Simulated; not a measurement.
### Question
Mg$_{2}$Si (fluorite or antifluorite type, Fm-3m) is relaxed with the unnamed program at the r²SCAN level (PAW). What lattice parameters of the conventional cell result?

### Answer
a = 6.340 Å.

### Question
Is it a metal or does it have a gap at this level?

### Answer
A gap of 0.45 eV, indirect.

Measured, for comparison: gap (eV) 0.77 [indirect, Γ–X; temperature not stated; as given in Byungki Ryu, Sungjin Park, Eun-Ae Choi et al., Journal of the Korean Physical Society (2019), arXiv:1905.06140] against 0.45. The calculation is for a static lattice.

The cell was relaxed with r²SCAN under the symmetry of its start.

Potentials: the earlier of the program's two PAW sets. The files were generated under PBE; for other functionals the program regenerates the frozen cores, and for LDA and PBEsol the local potential too.
